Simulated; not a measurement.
# Data sheet: MgS (DFT)

MgS:
```
MgS
1.0
    0.00000     2.61485     2.61485
    2.61485     0.00000     2.61485
    2.61485     2.61485     0.00000
S Mg
1 1
Direct
  0.00000   0.00000   0.00000
  0.50000   0.50000   0.50000
```

Space group Fm-3m (No. 225), rock salt; conventional cell a = 5.230 Å, b = 5.230 Å, c = 5.230 Å, α = 90.00°, β = 90.00°, γ = 90.00°.

Method: plane-wave PAW PBE. Structure relaxed to zero pressure with the same functional. Other levels are named where they apply.

Cell and energy:

* **Volume per atom**: 17.88 Å³
* **Density**: 2.62 g/cm³
* **Formation energy from the elements (no fitted shifts)**: -139 kJ/mol of atoms

Electronic structure:

* **Band gap**: 2.76 eV (indirect)
* **Valence-band maximum**: at Γ
* **Conduction-band minimum**: at X (3 equivalent valleys)
* **Smallest direct gap on the standard path**: 3.60 eV
* **Electron effective mass**: 0.29, 0.29, 0.52 mₑ (principal values)
* **Hole effective mass, band 1 of 3 at the edge**: 0.97 along [100], 9.8 along [110], 2.4 along [111] (mₑ)
* **Hole effective mass, band 2 of 3 at the edge**: 0.97 along [100], 0.97 along [110], 2.4 along [111] (mₑ)
* **Hole effective mass, band 3 of 3 at the edge**: 0.25 along [100], 0.20 along [110], 0.19 along [111] (mₑ)
* **HSE06 gap on the PBE cell**: 3.77 eV

Mechanics:

- Bulk modulus (Birch–Murnaghan fit) = 73.9 GPa
- Pressure derivative B′ = 4.1
- Elastic constants (relaxed ions, GPa) = C11 = 139, C12 = 41.6, C44 = 54.0
- Mechanical stability = stable (all eigenvalues of C positive)
- Hill bulk and shear moduli = 74.0 and 51.7 GPa
- Young's modulus = 126 GPa
- Poisson's ratio = 0.22
- Debye temperature from the elastic constants = 560 K

Dielectric response:

- Electronic dielectric constant ε∞ (DFPT) = 5.41
- Static dielectric constant ε0 (ions relaxed, cell fixed) = 16.4
- Born charges (a third of the trace) = S -2.35, Mg +2.35 e

Phonons:

* **Highest zone-centre frequency (without LO–TO term)**: 224 cm⁻¹
* **Zone-centre stability**: no imaginary mode at Γ
* **Dynamical stability on the path**: stable (no imaginary branch)
* **Zero-point energy**: 40.3 meV/atom
* **Vibrational entropy at 300 K**: 26.4 J/(K·mol of atoms)

Charges:

* **Bader charges**: S -1.67, Mg +1.67 e

Measured values beside these (the calculation is for a static lattice, so differences also hold thermal and zero-point effects unless the basis says static lattice):

| quantity | measured | PBE | basis and source |
|---|---|---|---|
| a (Å) | 5.188 | 5.230 | static lattice; 0 K; corrected for zero-point motion; as given in Tamar Goldzak, Xiao Wang, Hong-Zhou Ye et al., The Journal of Chemical Physics (2022), arXiv:2208.04865 |
| B₀ (GPa) | 81.0 | 73.9 | static lattice; 0 K; corrected for zero-point motion; as given in Tamar Goldzak, Xiao Wang, Hong-Zhou Ye et al., The Journal of Chemical Physics (2022), arXiv:2208.04865 |
| ω_TO (cm⁻¹) | 240 | 224 | temperature not stated; as given in Artem Chmeruk, Maribel Núñez-Valdez, Applied Physics A (2023), arXiv:2212.11645 |
| ΔH_f (eV/atom) | -1.79 | -1.44 | room temperature; 298 K; as given in Yubo Zhang, Daniil A. Kitchaev, Julia Yang et al., npj Computational Materials (2018), doi:10.1038/s41524-018-0065-z |

The cell was relaxed with PBE under the symmetry of its start. The references are the lowest solids computed at this level, not always the standard phases.

Potentials: the later of the program's two PAW sets.
